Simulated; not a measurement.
# AlHO (singlet): from Hartree-Fock to the top rungs at distance Al1–H3 = 5.280 Å, 6-31G

How much of the correlation energy of AlHO (singlet) does each wave-function method recover here?

Method: 6-31G, core rule «outside noble gas», up to 6 orbitals frozen; program: unnamed code, Gaussian basis.

The runs, in order: UHF; CCSD(T) on RHF; CCSD(T) on UHF; BCCD(T) on RHF; CISD; CCSDT(Q) on RHF; CCSDT(Q) on UHF; CISDTQ; CCSDTQ on RHF; CASSCF and MRCISD+Q, 2 electrons in 2 orbitals; CASSCF and NEVPT2, 2 electrons in 2 orbitals; CASSCF and MRCISD+Q, 10 electrons in 9 orbitals; CASSCF and NEVPT2, 10 electrons in 9 orbitals; Full CI.

24 further runs of the same task are left out: 6 for a known fault of the program, 2 for a mislabelled method, 9 that didn't finish, 7 set aside as unsound or not needed.

### Step 1. The system

The geometry derives from a PBE0/def2-TZVP stationary point (not a proven minimum). One bond is set to the value named and the two fragments are kept rigid.

3 atoms, charge 0, spin multiplicity 1.

Atoms are counted from 1 here; the program's logs count them from 0.

Bond lengths: Al1–O2 1.594 Å.

In the tables R marks a restricted determinant and U an unrestricted one; 'pair' is the active space of 2 electrons in 2 orbitals; 'valence' is the active space of 10 electrons in 9 orbitals; energies count from the table's Hartree-Fock row.

### Step 2. UHF

in.yaml

```yaml
crystal:
  periodic: [false, false, false]
  atoms:
    - {symbol: Al, position_ang: [0.000000, 0.000000, -1.228751]}
    - {symbol: O, position_ang: [0.000000, 0.000000, -2.822499]}
    - {symbol: H, position_ang: [0.000000, 0.000000, 4.051249]}
basis:
  gaussian: {orbitals: 6-31G}
magnetization: {spin_polarized: true, initial_magnetization: 0}
hamiltonian: {xc: hf}
output: {orbitals: {seedname: orbitals}}
```

Run with:

```
$ dft run in.yaml --threads 1 --pin off --events-out ev --progress --plain --max-ram 2393MiB
```

What it wrote:

```text
Functional definition: HF
  name "HF"
  cite "Fock, Z. Phys. 61, 126 (1930) doi:10.1007/BF01340294"
  parent pbe
  exchange = exact_x
  correlation = 0
248 factors; integrals over basis functions are off by at most 3.3e-4 eV
mean field evaluation 1: about -8612.8908 eV, gradient 4.0e1 eV
mean field evaluation 2: about -8612.8978 eV, gradient 4.0e1 eV
mean field evaluation 4: about -8619.3615 eV, gradient 1.8e1 eV
mean field evaluation 8: about -8621.7944 eV, gradient 1.2e1 eV
mean field evaluation 16: about -8625.5161 eV, gradient 1.2e-2 eV
mean field evaluation 32: about -8630.8392 eV, gradient 1.3e-5 eV
mean field evaluation 64: about -8625.5033 eV, gradient 2.0e-1 eV
mean field evaluation 96: about -8630.9444 eV, gradient 2.1e-1 eV
mean field evaluation 128: about -8630.9469 eV, gradient 1.7e-1 eV
mean field evaluation 160: about -8629.9619 eV, gradient 6.1e0 eV
mean field evaluation 192: about -8630.9234 eV, gradient 2.0e-1 eV
mean field evaluation 224: about -8627.8915 eV, gradient 4.4e0 eV
mean field evaluation 256: about -8627.6624 eV, gradient 1.6e0 eV
mean field evaluation 288: about -8625.5146 eV, gradient 2.8e-1 eV
mean field evaluation 320: about -8630.9404 eV, gradient 8.5e-1 eV
mean field -8630.96533433 eV, -317.1821257583 hartree, gradient 1.8e-5 eV, S^2 1.161893; 12 other end points of the search recorded, 0 dependent functions left out
reference -8630.96533433 eV, -317.1821257583 hartree; 11, 11 occupied and 13, 13 virtual orbitals, 248 factors
Total energy: -8630.96533433 eV, -317.1821257583 hartree
```

Run time: 0.63 s. Hardware: 1 thread of Arm Neoverse V1, shared host.

From the report: ⟨S²⟩ of the determinant 1.162 (pure singlet: 0.00). The determinant is far from a pure spin state, so its energy mixes those of several spin states (harmless only where they are near-degenerate, as at dissociation).

The unrestricted solution breaks the spin symmetry, so the restricted determinant is unstable here.

### Step 3. CCSD(T) on RHF

Edit in.yaml of step 2 so:

```diff
@@ -8,4 +8,3 @@
   gaussian: {orbitals: 6-31G}
-magnetization: {spin_polarized: true, initial_magnetization: 0}
-hamiltonian: {xc: hf}
-output: {orbitals: {seedname: orbitals}}
+magnetization: {spin_polarized: false}
+correlation: {method: ccsd_t, electrons: outside_noble_gas}
```

The command is unchanged.

What it wrote, shortened:

```text
Functional definition: HF
  name "HF"
  cite "Fock, Z. Phys. 61, 126 (1930) doi:10.1007/BF01340294"
  parent pbe
[...]
248 factors; integrals over basis functions are off by at most 3.3e-4 eV
[...]
mean field -8625.51609904 eV, -316.9818700549 hartree, gradient 7.9e-6 eV, S^2 0.000000; 9 other end points of the search recorded, 0 dependent functions left out; unrestricted orbitals would lower it
[...]
determinant -8625.51609904 eV, -316.9818700549 hartree, with singles and doubles -8633.82507409 eV, -317.2872192560 hartree
determinant -8625.16197268 eV, -316.9688561512 hartree, with singles and doubles -8633.70560884 eV, -317.2828289890 hartree
determinant -8616.78760882 eV, -316.6611039556 hartree, with no singles and doubles
determinant -8611.96765207 eV, -316.4839738124 hartree, with no singles and doubles
determinant -8625.51609904 eV, -316.9818700549 hartree, with singles and doubles -8634.70114686 eV, -317.3194143366 hartree
determinant -8625.16197268 eV, -316.9688561512 hartree, with singles and doubles -8634.67364876 eV, -317.3184038001 hartree
unrestricted determinant -8630.96533433 eV, -317.1821257583 hartree, S^2 1.1619
6 core orbitals not correlated: weight in the atoms' cores, before any rotation towards them, 1.000 or more for the frozen orbitals, at most 0.000 for the correlated occupied ones
reference -8625.51609904 eV, -316.9818700549 hartree; 5, 5 occupied and 13, 13 virtual orbitals, 248 factors
second order -9.20814787 eV of doubles, -0.00000000 eV of singles
cycle   1  -6.14494488 eV  change    -1.3e0 eV  update   1.7e-1
[...]
cycle  22  -9.18504364 eV  change    6.1e-6 eV  update   7.0e-7
perturbative correction -1.32107567 eV, -0.0485486353 hartree
WARN: the results are in doubt because among natural orbitals full CI differs from the method by +0.357 eV
Total energy: -8636.02221835 eV, -317.3679628182 hartree
In doubt: among natural orbitals full CI differs from the method by +0.357 eV
```

Run time: 1.3 s. Hardware: 1 thread of Arm Neoverse V1, shared host.

From the report: correlation -10.5061 eV; T1 0.051; largest double amplitude 0.88. The program marks this result as in doubt; its last lines say why.

### Step 4. CCSD(T) on UHF

Edit in.yaml of step 3 so:

```diff
@@ -8,3 +8,3 @@
   gaussian: {orbitals: 6-31G}
-magnetization: {spin_polarized: false}
+magnetization: {spin_polarized: true, initial_magnetization: 0}
 correlation: {method: ccsd_t, electrons: outside_noble_gas}
```

The command is unchanged.

What it wrote, shortened:

```text
Functional definition: HF
  name "HF"
  cite "Fock, Z. Phys. 61, 126 (1930) doi:10.1007/BF01340294"
  parent pbe
[...]
248 factors; integrals over basis functions are off by at most 3.3e-4 eV
[...]
mean field -8630.96533433 eV, -317.1821257583 hartree, gradient 6.5e-6 eV, S^2 1.161893; 17 other end points of the search recorded, 0 dependent functions left out
determinant -8630.96533433 eV, -317.1821257583 hartree, with singles and doubles -8634.76768464 eV, -317.3218595549 hartree
determinant -8630.88719626 eV, -317.1792542372 hartree, with singles and doubles -8634.37496642 eV, -317.3074274263 hartree
determinant -8630.83922439 eV, -317.1774913034 hartree, with singles and doubles -8635.35056533 eV, -317.3432800249 hartree
determinant -8628.14748260 eV, -317.0785716172 hartree, with singles and doubles -8630.90704301 eV, -317.1799835918 hartree
determinant -8627.71798643 eV, -317.0627879241 hartree, with singles and doubles -8630.83982146 eV, -317.1775132454 hartree
determinant -8625.51609904 eV, -316.9818700549 hartree, with singles and doubles -8633.82507353 eV, -317.2872192355 hartree
determinant -8630.96533433 eV, -317.1821257583 hartree, with singles and doubles -8635.33158267 eV, -317.3425824252 hartree
determinant -8630.83922439 eV, -317.1774913034 hartree, with singles and doubles -8635.37903948 eV, -317.3443264306 hartree
6 core orbitals not correlated: weight in the atoms' cores, before any rotation towards them, 1.000 or more for the frozen orbitals, at most 0.000 for the correlated occupied ones
reference -8630.83922439 eV, -317.1774913034 hartree; 5, 5 occupied and 13, 13 virtual orbitals, 248 factors
second order -3.56311756 eV of doubles, -0.00000000 eV of singles
cycle   1  -4.53981530 eV  change   -2.1e-7 eV  update   3.2e-6
perturbative correction -0.13008255 eV, -0.0047804456 hartree
Total energy: -8635.50912224 eV, -317.3491068840 hartree
```

Run time: 3.2 s. Hardware: 1 thread of Arm Neoverse V1, shared host.

From the report: ⟨S²⟩ of the determinant 1.035 (pure singlet: 0.00); correlation -4.6699 eV; T1 0.113; largest double amplitude 0.12. The determinant is far from a pure spin state, so its energy mixes those of several spin states (harmless only where they are near-degenerate, as at dissociation).

### Step 5. BCCD(T) on RHF

Edit in.yaml of step 4 so:

```diff
@@ -8,3 +8,3 @@
   gaussian: {orbitals: 6-31G}
-magnetization: {spin_polarized: true, initial_magnetization: 0}
-correlation: {method: ccsd_t, electrons: outside_noble_gas}
+magnetization: {spin_polarized: false}
+correlation: {method: bccd_t, electrons: outside_noble_gas}
```

The command is unchanged.

What it wrote, shortened:

```text
Functional definition: HF
  name "HF"
  cite "Fock, Z. Phys. 61, 126 (1930) doi:10.1007/BF01340294"
  parent pbe
[...]
248 factors; integrals over basis functions are off by at most 3.3e-4 eV
[...]
mean field -8625.51609904 eV, -316.9818700549 hartree, gradient 7.9e-6 eV, S^2 0.000000; 9 other end points of the search recorded, 0 dependent functions left out; unrestricted orbitals would lower it
[...]
determinant -8625.51609904 eV, -316.9818700549 hartree, with singles and doubles -8633.82507409 eV, -317.2872192560 hartree
determinant -8625.16197268 eV, -316.9688561512 hartree, with singles and doubles -8633.70560884 eV, -317.2828289890 hartree
determinant -8616.78760882 eV, -316.6611039556 hartree, with no singles and doubles
determinant -8611.96765207 eV, -316.4839738124 hartree, with no singles and doubles
determinant -8625.51609904 eV, -316.9818700549 hartree, with singles and doubles -8634.70114686 eV, -317.3194143366 hartree
determinant -8625.16197268 eV, -316.9688561512 hartree, with singles and doubles -8634.67364876 eV, -317.3184038001 hartree
unrestricted determinant -8630.96533433 eV, -317.1821257583 hartree, S^2 1.1619
6 core orbitals not correlated: weight in the atoms' cores, before any rotation towards them, 1.000 or more for the frozen orbitals, at most 0.000 for the correlated occupied ones
reference -8625.51609904 eV, -316.9818700549 hartree; 5, 5 occupied and 13, 13 virtual orbitals, 248 factors
second order -9.20814787 eV of doubles, -0.00000000 eV of singles
cycle   1  -9.09464077 eV  change    9.0e-2 eV  update   4.2e-2
[...]
cycle  19  -9.10245410 eV  change    3.0e-6 eV  update   3.9e-7
perturbative correction -1.39804643 eV, -0.0513772588 hartree
WARN: the results are in doubt because among natural orbitals full CI differs from the method by +0.350 eV
Total energy: -8636.01659957 eV, -317.3677563319 hartree
In doubt: among natural orbitals full CI differs from the method by +0.350 eV
```

It took 1.4 s on 1 thread of Arm Neoverse V1, shared host.

From the report: correlation -10.5005 eV; largest double amplitude 0.88. Mind the lines of doubt at the end of the log.

### Step 6. CISD

Edit in.yaml of step 5 so:

```diff
@@ -8,3 +8,2 @@
   gaussian: {orbitals: 6-31G}
-magnetization: {spin_polarized: false}
-correlation: {method: bccd_t, electrons: outside_noble_gas}
+correlation: {active_space: {ras: {orbitals: [5, 0, 13], electrons: 10, max_holes: 2, max_particles: 2}, fixed_orbitals: true}}
```

The command is unchanged.

What it wrote:

```text
Functional definition: HF
  name "HF"
  cite "Fock, Z. Phys. 61, 126 (1930) doi:10.1007/BF01340294"
  parent pbe
  exchange = exact_x
  correlation = 0
248 factors; integrals over basis functions are off by at most 3.3e-4 eV
mean field evaluation 1: about -8612.8908 eV, gradient 5.7e1 eV
mean field evaluation 2: about -8612.8978 eV, gradient 5.7e1 eV
mean field evaluation 4: about -8619.3615 eV, gradient 2.6e1 eV
mean field evaluation 8: about -8621.7944 eV, gradient 1.7e1 eV
mean field evaluation 16: about -8625.5161 eV, gradient 1.2e-6 eV
mean field evaluation 32: about -8616.7876 eV, gradient 2.0e-6 eV
mean field evaluation 64: about -8625.1620 eV, gradient 1.9e-6 eV
mean field evaluation 96: about -8622.2969 eV, gradient 1.2e1 eV
mean field evaluation 128: about -8625.5152 eV, gradient 3.4e-1 eV
mean field -8625.51609904 eV, -316.9818700549 hartree, gradient 7.9e-6 eV, S^2 0.000000; 9 other end points of the search recorded, 0 dependent functions left out
reference -8625.51609904 eV, -316.9818700549 hartree; 11, 11 occupied and 13, 13 virtual orbitals, 248 factors
state -8633.07891614 eV, -317.2597984572 hartree
Total energy: -8633.07891614 eV, -317.2597984572 hartree
```

Run time: 0.75 s. Hardware: 1 thread of Arm Neoverse V1, shared host.

From the report: 1,764 determinants.

### Step 7. CCSDT(Q) on RHF

Edit in.yaml of step 6 so:

```diff
@@ -8,2 +8,3 @@
   gaussian: {orbitals: 6-31G}
-correlation: {active_space: {ras: {orbitals: [5, 0, 13], electrons: 10, max_holes: 2, max_particles: 2}, fixed_orbitals: true}}
+magnetization: {spin_polarized: false}
+correlation: {method: ccsdt_q, electrons: outside_noble_gas}
```

The command is unchanged.

What it wrote, shortened:

```text
Functional definition: HF
  name "HF"
  cite "Fock, Z. Phys. 61, 126 (1930) doi:10.1007/BF01340294"
  parent pbe
[...]
435 factors; integrals over basis functions are off by at most 8.5e-8 eV
[...]
mean field -8625.51618702 eV, -316.9818732883 hartree, gradient 7.7e-6 eV, S^2 0.000000; 9 other end points of the search recorded, 0 dependent functions left out; unrestricted orbitals would lower it
[...]
determinant -8625.51618702 eV, -316.9818732883 hartree, with singles and doubles -8633.82522137 eV, -317.2872246683 hartree
determinant -8625.16207946 eV, -316.9688600754 hartree, with singles and doubles -8633.70576837 eV, -317.2828348516 hartree
determinant -8616.78770415 eV, -316.6611074591 hartree, with no singles and doubles
determinant -8611.96775237 eV, -316.4839774982 hartree, with no singles and doubles
determinant -8625.51618702 eV, -316.9818732883 hartree, with singles and doubles -8634.70129238 eV, -317.3194196841 hartree
determinant -8625.16207946 eV, -316.9688600754 hartree, with singles and doubles -8634.67379614 eV, -317.3184092160 hartree
unrestricted determinant -8630.96545231 eV, -317.1821300938 hartree, S^2 1.1619
6 core orbitals not correlated: weight in the atoms' cores, before any rotation towards them, 1.000 or more for the frozen orbitals, at most 0.000 for the correlated occupied ones
reference -8625.51618702 eV, -316.9818732883 hartree; 5, 5 occupied and 13, 13 virtual orbitals, 435 factors
second order -9.20831838 eV of doubles, -0.00000000 eV of singles
cycle   1  -6.14500059 eV  change    -1.3e0 eV  update   1.8e-1
[...]
cycle  29  -10.00452283 eV  change    1.4e-7 eV  update   1.4e-7
perturbative correction -0.27102970 eV, -0.0099601577 hartree
WARN: these amplitudes may be one of several solutions (largest doubles amplitude 0.97, level shift 10.72 eV)
Total energy: -8635.79173955 eV, -317.3594928786 hartree
```

Wall time 2.8 s (1 thread of Arm Neoverse V1, shared host).

From the report: correlation -10.2756 eV; T1 0.057; largest double amplitude 0.97. The report flags that the cluster equations may have other roots.

### Step 8. CCSDT(Q) on UHF

Edit in.yaml of step 7 so:

```diff
@@ -8,3 +8,3 @@
   gaussian: {orbitals: 6-31G}
-magnetization: {spin_polarized: false}
+magnetization: {spin_polarized: true, initial_magnetization: 0}
 correlation: {method: ccsdt_q, electrons: outside_noble_gas}
```

Launched as before.

What it wrote, shortened:

```text
Functional definition: HF
  name "HF"
  cite "Fock, Z. Phys. 61, 126 (1930) doi:10.1007/BF01340294"
  parent pbe
[...]
435 factors; integrals over basis functions are off by at most 8.5e-8 eV
[...]
mean field -8630.96545231 eV, -317.1821300938 hartree, gradient 6.7e-6 eV, S^2 1.161896; 17 other end points of the search recorded, 0 dependent functions left out
determinant -8630.96545231 eV, -317.1821300938 hartree, with singles and doubles -8634.76785965 eV, -317.3218659862 hartree
determinant -8630.88730778 eV, -317.1792583353 hartree, with singles and doubles -8634.37512037 eV, -317.3074330841 hartree
determinant -8630.83935058 eV, -317.1774959407 hartree, with singles and doubles -8635.35072419 eV, -317.3432858631 hartree
determinant -8628.14762315 eV, -317.0785767821 hartree, with singles and doubles -8630.90722183 eV, -317.1799901633 hartree
determinant -8627.71814694 eV, -317.0627938225 hartree, with singles and doubles -8630.84001539 eV, -317.1775203720 hartree
determinant -8625.51618702 eV, -316.9818732883 hartree, with singles and doubles -8633.82522067 eV, -317.2872246428 hartree
determinant -8630.96545231 eV, -317.1821300938 hartree, with singles and doubles -8635.33174265 eV, -317.3425883044 hartree
determinant -8630.83935058 eV, -317.1774959407 hartree, with singles and doubles -8635.37919894 eV, -317.3443322910 hartree
6 core orbitals not correlated: weight in the atoms' cores, before any rotation towards them, 1.000 or more for the frozen orbitals, at most 0.000 for the correlated occupied ones
reference -8630.83935058 eV, -317.1774959407 hartree; 5, 5 occupied and 13, 13 virtual orbitals, 435 factors
second order -3.56317007 eV of doubles, -0.00000000 eV of singles
cycle   1  -3.66394820 eV  change   -1.0e-1 eV  update   1.3e-1
[...]
cycle  31  -4.75728615 eV  change    1.4e-7 eV  update   9.2e-7
perturbative correction -0.06129110 eV, -0.0022524063 hartree
Total energy: -8635.65792783 eV, -317.3545753884 hartree
```

Wall time 8 s (1 thread of Arm Neoverse V1, shared host).

From the report: ⟨S²⟩ of the determinant 1.035 (pure singlet: 0.00); correlation -4.8186 eV; T1 0.122; largest double amplitude 0.14. The determinant is far from a pure spin state, so its energy mixes those of several spin states (harmless only where they are near-degenerate, as at dissociation).

### Step 9. CISDTQ

Edit in.yaml of step 8 so:

```diff
@@ -8,3 +8,2 @@
   gaussian: {orbitals: 6-31G}
-magnetization: {spin_polarized: true, initial_magnetization: 0}
-correlation: {method: ccsdt_q, electrons: outside_noble_gas}
+correlation: {active_space: {ras: {orbitals: [5, 0, 13], electrons: 10, max_holes: 4, max_particles: 4}, fixed_orbitals: true}}
```

The command is unchanged.

What it wrote:

```text
Functional definition: HF
  name "HF"
  cite "Fock, Z. Phys. 61, 126 (1930) doi:10.1007/BF01340294"
  parent pbe
  exchange = exact_x
  correlation = 0
248 factors; integrals over basis functions are off by at most 3.3e-4 eV
mean field evaluation 1: about -8612.8908 eV, gradient 5.7e1 eV
mean field evaluation 2: about -8612.8978 eV, gradient 5.7e1 eV
mean field evaluation 4: about -8619.3615 eV, gradient 2.6e1 eV
mean field evaluation 8: about -8621.7944 eV, gradient 1.7e1 eV
mean field evaluation 16: about -8625.5161 eV, gradient 1.2e-6 eV
mean field evaluation 32: about -8616.7876 eV, gradient 2.0e-6 eV
mean field evaluation 64: about -8625.1620 eV, gradient 1.9e-6 eV
mean field evaluation 96: about -8622.2969 eV, gradient 1.2e1 eV
mean field evaluation 128: about -8625.5152 eV, gradient 3.4e-1 eV
mean field -8625.51609904 eV, -316.9818700549 hartree, gradient 7.9e-6 eV, S^2 0.000000; 9 other end points of the search recorded, 0 dependent functions left out
reference -8625.51609904 eV, -316.9818700549 hartree; 11, 11 occupied and 13, 13 virtual orbitals, 248 factors
state -8635.35249656 eV, -317.3433509964 hartree
Total energy: -8635.35249656 eV, -317.3433509964 hartree
```

Wall time 4.4 s (1 thread of Arm Neoverse V1, shared host).

From the report: 276,306 determinants.

### Step 10. CCSDTQ on RHF

Edit in.yaml of step 9 so:

```diff
@@ -8,2 +8,3 @@
   gaussian: {orbitals: 6-31G}
-correlation: {active_space: {ras: {orbitals: [5, 0, 13], electrons: 10, max_holes: 4, max_particles: 4}, fixed_orbitals: true}}
+magnetization: {spin_polarized: false}
+correlation: {method: ccsdtq, electrons: outside_noble_gas}
```

The command is unchanged.

What it wrote, shortened:

```text
Functional definition: HF
  name "HF"
  cite "Fock, Z. Phys. 61, 126 (1930) doi:10.1007/BF01340294"
  parent pbe
[...]
435 factors; integrals over basis functions are off by at most 8.5e-8 eV
[...]
mean field -8625.51618702 eV, -316.9818732883 hartree, gradient 7.7e-6 eV, S^2 0.000000; 9 other end points of the search recorded, 0 dependent functions left out; unrestricted orbitals would lower it
[...]
determinant -8625.51618702 eV, -316.9818732883 hartree, with singles and doubles -8633.82522137 eV, -317.2872246683 hartree
determinant -8625.16207946 eV, -316.9688600754 hartree, with singles and doubles -8633.70576837 eV, -317.2828348516 hartree
determinant -8616.78770415 eV, -316.6611074591 hartree, with no singles and doubles
determinant -8611.96775237 eV, -316.4839774982 hartree, with no singles and doubles
determinant -8625.51618702 eV, -316.9818732883 hartree, with singles and doubles -8634.70129238 eV, -317.3194196841 hartree
determinant -8625.16207946 eV, -316.9688600754 hartree, with singles and doubles -8634.67379614 eV, -317.3184092160 hartree
unrestricted determinant -8630.96545231 eV, -317.1821300938 hartree, S^2 1.1619
6 core orbitals not correlated: weight in the atoms' cores, before any rotation towards them, 1.000 or more for the frozen orbitals, at most 0.000 for the correlated occupied ones
reference -8625.51618702 eV, -316.9818732883 hartree; 5, 5 occupied and 13, 13 virtual orbitals, 435 factors
second order -9.20831838 eV of doubles, -0.00000000 eV of singles
cycle   1  -6.14500033 eV  change    -1.3e0 eV  update   1.8e-1
[...]
cycle  34  -10.11004899 eV  change   -9.0e-8 eV  update   7.4e-8
WARN: these amplitudes may be one of several solutions (largest doubles amplitude 0.98, level shift 10.72 eV)
Total energy: -8635.62623602 eV, -317.3534107359 hartree
```

It took 21 s on 1 thread of Arm Neoverse V1, shared host.

From the report: correlation -10.1100 eV; T1 0.054; largest double amplitude 0.98. The report flags that the cluster equations may have other roots.

[end of part 1 of 2]
